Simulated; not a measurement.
**NHSO (triplet): relaxing a cheap start**

Aim: relax a generated start of NHSO (triplet) and see which bonds hold.

Computed with an electronic-structure code, Gaussian basis. Level: UKS PBE0/def2-TZVP.

### 1 The starting structure

4 atoms, charge 0, spin multiplicity 3.

Atoms are counted from 1 here; the program's logs count them from 0.

Bond lengths: N1–O2 1.332 Å, N1–H4 1.016 Å, O2–S3 1.582 Å. Angles: O2–N1–H4 108.0°, N1–O2–S3 133.0°.

The start was built by rule and, where that kept it together, relaxed with GFN2-xTB. Sticks and bond lists go by distance. 

### 2 The run

Input file in.yaml:

```yaml
crystal:
  periodic: [false, false, false]
  atoms:
    - {symbol: N, position_ang: [-1.655989, -0.117090, -0.001949]}
    - {symbol: O, position_ang: [-0.441362, 0.429672, 0.004355]}
    - {symbol: S, position_ang: [1.017122, -0.183221, -0.001501]}
    - {symbol: H, position_ang: [-2.338990, 0.635492, 0.005718]}
basis:
  gaussian: {orbitals: def2-TZVP}
magnetization: {spin_polarized: true, initial_magnetization: 2}
hamiltonian: {xc: pbe0}
relax: {f_tol: 0.004, max_steps: 80}
```

Command:

```
> dft run in.yaml --threads 1 --pin off --events-out ev --progress --plain --max-ram 2176MiB
```

What it wrote:

```text
Functional definition: PBE0
  name "PBE0"
  cite "Adamo & Barone, J. Chem. Phys. 110, 6158 (1999) doi:10.1063/1.478522"
  cite "Perdew, Burke & Ernzerhof, Phys. Rev. Lett. 77, 3865 (1996) doi:10.1103/PhysRevLett.77.3865"
  parent pbe
  parameter a = 0.25
  parameter kappa = 0.804
  parameter beta = 0.06672455060314922
  exchange = (1 - a)*pbe_x(kappa = kappa, mu = beta*pi^2/3) + a*exact_x
  correlation = pbe_c(beta = beta)
621 factors; their error is unknown
mean field evaluation 1: about -14370.3027 eV, gradient 3.8e1 eV
mean field evaluation 2: about -14310.3979 eV, gradient 9.8e1 eV
mean field evaluation 4: about -14377.1520 eV, gradient 1.2e1 eV
mean field evaluation 8: about -14377.7061 eV, gradient 3.7e-1 eV
mean field evaluation 16: about -14377.7415 eV, gradient 7.1e-4 eV
mean field -14377.74151447 eV, -528.3722550734 hartree, gradient 4.1e-6 eV, S^2 2.009617; 1 other end points of the search recorded, 0 dependent functions left out
the calculation of the forces begins
reference -14377.74153446 eV, -528.3722558083 hartree; 17, 15 occupied and 88, 90 virtual orbitals, 621 factors
relax step   1: F+E_penalty+E_count = -14377.74151447 eV  Δ(F+E_penalty+E_count) = +0.000e0 eV  max|allowed force component| = 1.774e0 eV/Å  Δτ_max = 0.0000 Å  (68 SCF iters, accepted)
these checks for a lower state are left out or cut short: starts, cluster_reference, orbital_swaps, neighbouring_geometries, increment
621 factors; their error is unknown
mean field evaluation 32: about -14377.7660 eV, gradient 1.9e0 eV
mean field -14377.82231470 eV, -528.3752244271 hartree, gradient 4.0e-6 eV, S^2 2.009606; 0 other end points of the search recorded, 0 dependent functions left out
the calculation of the forces begins
reference -14377.82233471 eV, -528.3752251625 hartree; 17, 15 occupied and 88, 90 virtual orbitals, 621 factors
relax step   2: F+E_penalty+E_count = -14377.82231470 eV  Δ(F+E_penalty+E_count) = -8.080e-2 eV  max|allowed force component| = 1.214e0 eV/Å  Δτ_max = 0.0378 Å  (53 SCF iters, accepted)
these checks for a lower state are left out or cut short: starts, cluster_reference, orbital_swaps, neighbouring_geometries, increment
621 factors; their error is unknown
mean field evaluation 64: about -14377.9045 eV, gradient 2.1e-1 eV
mean field -14377.90499041 eV, -528.3782627034 hartree, gradient 2.3e-9 eV, S^2 2.010129; 1 other end points of the search recorded, 0 dependent functions left out
the calculation of the forces begins
reference -14377.90501062 eV, -528.3782634462 hartree; 17, 15 occupied and 88, 90 virtual orbitals, 621 factors
relax step   3: F+E_penalty+E_count = -14377.90499041 eV  Δ(F+E_penalty+E_count) = -8.268e-2 eV  max|allowed force component| = 2.553e0 eV/Å  Δτ_max = 0.0467 Å  (206 SCF iters, accepted)
these checks for a lower state are left out or cut short: starts, cluster_reference, orbital_swaps, neighbouring_geometries, increment
621 factors; their error is unknown
mean field evaluation 96: about -14378.0704 eV, gradient 2.6e-6 eV
mean field -14378.07044070 eV, -528.3843428896 hartree, gradient 2.8e-6 eV, S^2 2.010116; 0 other end points of the search recorded, 0 dependent functions left out
the calculation of the forces begins
reference -14378.07046072 eV, -528.3843436254 hartree; 17, 15 occupied and 88, 90 virtual orbitals, 621 factors
relax step   4: F+E_penalty+E_count = -14378.07044070 eV  Δ(F+E_penalty+E_count) = -1.655e-1 eV  max|allowed force component| = 1.428e0 eV/Å  Δτ_max = 0.0680 Å  (49 SCF iters, accepted)
these checks for a lower state are left out or cut short: starts, cluster_reference, orbital_swaps, neighbouring_geometries, increment
621 factors; their error is unknown
mean field -14378.13510518 eV, -528.3867192652 hartree, gradient 2.3e-6 eV, S^2 2.010108; 0 other end points of the search recorded, 0 dependent functions left out
the calculation of the forces begins
reference -14378.13512485 eV, -528.3867199883 hartree; 17, 15 occupied and 88, 90 virtual orbitals, 621 factors
relax step   5: F+E_penalty+E_count = -14378.13510518 eV  Δ(F+E_penalty+E_count) = -6.466e-2 eV  max|allowed force component| = 3.873e-1 eV/Å  Δτ_max = 0.1095 Å  (57 SCF iters, accepted)
these checks for a lower state are left out or cut short: starts, cluster_reference, orbital_swaps, neighbouring_geometries, increment
621 factors; their error is unknown
mean field -14378.13897195 eV, -528.3868613667 hartree, gradient 2.9e-6 eV, S^2 2.010071; 0 other end points of the search recorded, 0 dependent functions left out
the calculation of the forces begins
reference -14378.13899178 eV, -528.3868620953 hartree; 17, 15 occupied and 88, 90 virtual orbitals, 621 factors
relax step   6: F+E_penalty+E_count = -14378.13897195 eV  Δ(F+E_penalty+E_count) = -3.867e-3 eV  max|allowed force component| = 6.352e-1 eV/Å  Δτ_max = 0.0196 Å  (52 SCF iters, accepted)
these checks for a lower state are left out or cut short: starts, cluster_reference, orbital_swaps, neighbouring_geometries, increment
621 factors; their error is unknown
mean field evaluation 128: about -14378.1105 eV, gradient 1.1e0 eV
mean field -14378.14667951 eV, -528.3871446142 hartree, gradient 2.4e-6 eV, S^2 2.010126; 0 other end points of the search recorded, 0 dependent functions left out
the calculation of the forces begins
reference -14378.14669933 eV, -528.3871453425 hartree; 17, 15 occupied and 88, 90 virtual orbitals, 621 factors
relax step   7: F+E_penalty+E_count = -14378.14667951 eV  Δ(F+E_penalty+E_count) = -7.708e-3 eV  max|allowed force component| = 8.512e-2 eV/Å  Δτ_max = 0.0161 Å  (52 SCF iters, accepted)
these checks for a lower state are left out or cut short: starts, cluster_reference, orbital_swaps, neighbouring_geometries, increment
621 factors; their error is unknown
mean field -14378.14692948 eV, -528.3871538004 hartree, gradient 1.5e-5 eV, S^2 2.010119; 0 other end points of the search recorded, 0 dependent functions left out
the calculation of the forces begins
reference -14378.14694929 eV, -528.3871545284 hartree; 17, 15 occupied and 88, 90 virtual orbitals, 621 factors
relax step   8: F+E_penalty+E_count = -14378.14692948 eV  Δ(F+E_penalty+E_count) = -2.500e-4 eV  max|allowed force component| = 3.977e-2 eV/Å  Δτ_max = 0.0036 Å  (52 SCF iters, accepted)
these checks for a lower state are left out or cut short: starts, cluster_reference, orbital_swaps, neighbouring_geometries, increment
621 factors; their error is unknown
mean field evaluation 160: about -14378.1470 eV, gradient 1.5e-5 eV
mean field -14378.14695332 eV, -528.3871546765 hartree, gradient 2.7e-6 eV, S^2 2.010120; 0 other end points of the search recorded, 0 dependent functions left out
the calculation of the forces begins
reference -14378.14697313 eV, -528.3871554045 hartree; 17, 15 occupied and 88, 90 virtual orbitals, 621 factors
relax step   9: F+E_penalty+E_count = -14378.14695332 eV  Δ(F+E_penalty+E_count) = -2.384e-5 eV  max|allowed force component| = 4.317e-3 eV/Å  Δτ_max = 0.0008 Å  (53 SCF iters, accepted)
these checks for a lower state are left out or cut short: starts, cluster_reference, orbital_swaps, neighbouring_geometries, increment
621 factors; their error is unknown
mean field -14378.14695367 eV, -528.3871546894 hartree, gradient 1.5e-5 eV, S^2 2.010120; 0 other end points of the search recorded, 0 dependent functions left out
the calculation of the forces begins
reference -14378.14697348 eV, -528.3871554174 hartree; 17, 15 occupied and 88, 90 virtual orbitals, 621 factors
relax step  10: F+E_penalty+E_count = -14378.14695367 eV  Δ(F+E_penalty+E_count) = -3.503e-7 eV  max|allowed force component| = 1.986e-4 eV/Å  Δτ_max = 0.0001 Å  (56 SCF iters, accepted)
621 factors; their error is unknown
mean field evaluation 192: about -14378.1470 eV, gradient 2.6e-5 eV
mean field evaluation 224: about -14378.1395 eV, gradient 4.6e-1 eV
mean field -14378.14695367 eV, -528.3871546894 hartree, gradient 2.7e-6 eV, S^2 2.010120; 3 other end points of the search recorded, 0 dependent functions left out
the calculation of the forces begins
reference -14378.14697348 eV, -528.3871554174 hartree; 17, 15 occupied and 88, 90 virtual orbitals, 621 factors
Total energy: -14378.14697348 eV, -528.3871554174 hartree
Atom 0 at    -1.584934    -0.162212    -0.002396 Å, force    -0.000180    -0.000035    -0.000000 eV/Å
Atom 1 at    -0.446995     0.632027     0.006493 Å, force     0.000006     0.000199     0.000002 eV/Å
Atom 2 at     0.920912    -0.278577    -0.002551 Å, force     0.000093    -0.000090    -0.000001 eV/Å
Atom 3 at    -2.308203     0.573616     0.005077 Å, force     0.000081    -0.000074    -0.000001 eV/Å
Dipole moment:    -0.142112     0.163906     0.001673 e Å
```

Run time: 56 s. Hardware: 1 thread of Intel Xeon 6975P-C, shared host; peak memory 0.26 GiB.

Step by step:

| step | energy from step 1 (eV) | largest force component (eV/Å) |
| --- | --- | --- |
| 1 | 0.0000 | 1.7741 |
| 2 | -0.0808 | 1.2141 |
| 3 | -0.1635 | 2.5534 |
| 4 | -0.3289 | 1.4282 |
| 5 | -0.3936 | 0.3873 |
| 6 | -0.3975 | 0.6352 |
| 7 | -0.4052 | 0.0851 |
| 8 | -0.4054 | 0.0398 |
| 9 | -0.4054 | 0.0043 |
| 10 | -0.4054 | 0.0002 |

Distances of close pairs at the start and the end, largest changes first:

| bond | before (Å) | after (Å) | change (Å) |
| --- | --- | --- | --- |
| O2–S3 | 1.582 | 1.643 | +0.061 |
| N1–O2 | 1.332 | 1.388 | +0.056 |
| N1–H4 | 1.016 | 1.032 | +0.015 |

Mulliken charges at the end point, from the report:

| atom | value (e) |
| --- | --- |
| N1 | -0.17 |
| O2 | -0.15 |
| S3 | 0.11 |
| H4 | 0.22 |

At the end: Bond lengths: N1–O2 1.388 Å, N1–H4 1.032 Å, O2–S3 1.643 Å. Angles: O2–N1–H4 99.6°, N1–O2–S3 111.4°.

### 3 What came out

```
                  quantity           value
                     steps              10
             energy gained        0.405 eV
shift from the start (rms)         0.133 Å
              total energy  -14378.1470 eV
             dipole moment          1.04 D
                      ⟨S²⟩           2.010
```

The bonds of the start are those of the end. O2–S3 went from 1.582 to 1.643 Å. No vibrations were run, so this is a stationary point, not a proven minimum, and this spin need not be the ground state's.
